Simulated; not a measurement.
Data sheet: Fe (DFT)

Fe:
```cif
data_Fe
_chemical_formula_sum 'Fe1'
_space_group_name_H-M_alt 'P 1'
_space_group_IT_number 1
_cell_length_a 2.42890
_cell_length_b 2.42890
_cell_length_c 2.42890
_cell_angle_alpha 109.471
_cell_angle_beta 109.471
_cell_angle_gamma 109.471
loop_
_space_group_symop_operation_xyz
  'x, y, z'
loop_
_atom_site_label
_atom_site_type_symbol
_atom_site_fract_x
_atom_site_fract_y
_atom_site_fract_z
_atom_site_occupancy
Fe1 Fe 0.00000 0.00000 0.00000 1
```
Starting moments (μB, in the order of the atoms Fe): 2.2.

Space group Im-3m (No. 229), bcc (W type); conventional cell a = b = c = 2.805 Å, α = β = γ = 90.00°.

Method: plane-wave PAW PBE+D3(BJ). The cell and atoms are relaxed at this level. Other levels are named where they apply.

Cell and energy:

- Volume per atom = 11.03 Å³
- Density = 8.41 g/cm³

Electronic structure:

- Electronic character = metallic (no gap)
- Density of states at the Fermi level = 0.95 states/eV per atom (mean over ±0.08 eV)

Magnetism:

- Magnetic order = ferromagnetic
- Net moment = 2.11 μB per atom

Mechanics:

* **Bulk modulus (Birch–Murnaghan fit)**: 210 GPa
* **Pressure derivative B′**: 5.3
* **Elastic constants (relaxed ions, GPa)**: C11 = 307, C12 = 165, C44 = 129
* **Mechanical stability**: stable (all eigenvalues of C positive)
* **Hill bulk and shear moduli**: 212 and 101 GPa
* **Young's modulus**: 262 GPa
* **Poisson's ratio**: 0.29
* **Debye temperature from the elastic constants**: 518 K

Measured values beside these (the calculation is for a static lattice, so differences also hold thermal and zero-point effects unless the basis says static lattice):

```tsv
quantity	measured	PBE+D3(BJ)	basis and source
a (Å)	2.853	2.805	static lattice; 0 K; static lattice: zero-point anharmonic expansion removed; as given in Daniel Mejia-Rodriguez, S. B. Trickey, Physical review. B. (2018), arXiv:1807.09216
B₀ (GPa)	174	210	static lattice; 0 K; corrected for temperature and zero-point phonon effects; as given in H. Levämäki, M. P. J. Punkkinen, K. Kokko et al., Physical Review B (2014), arXiv:1402.3671
C11 (GPa)	243	307	0 K or low temperature; 4 K; as given in Xianwei Sha, R. E. Cohen, Physical Review B (2006), arXiv:cond-mat/0612308
C12 (GPa)	138	165	0 K or low temperature; 4 K; as given in Xianwei Sha, R. E. Cohen, Physical Review B (2006), arXiv:cond-mat/0612308
C44 (GPa)	122	129	0 K or low temperature; 4 K; as given in Xianwei Sha, R. E. Cohen, Physical Review B (2006), arXiv:cond-mat/0612308
```

The cell was relaxed with PBE+D3(BJ) under the symmetry of its start. Spin order of the final state: ferromagnetic, chosen from 3 collinear starts compared on coarse meshes (ties went to the first, and starts can fall back to one state), not a proven ground state. Textbook magnetic order: ferromagnetic. The pairwise dispersion correction was not fitted to metals. As this level gives no gap, shear constants depend on the k-mesh and smearing (Fermi–Dirac, 0.1 eV here). On the denser mesh and wider smearing of the elastic run this cell carries a stress of 0.5 GPa.

Potentials: the later of the program's two PAW sets.
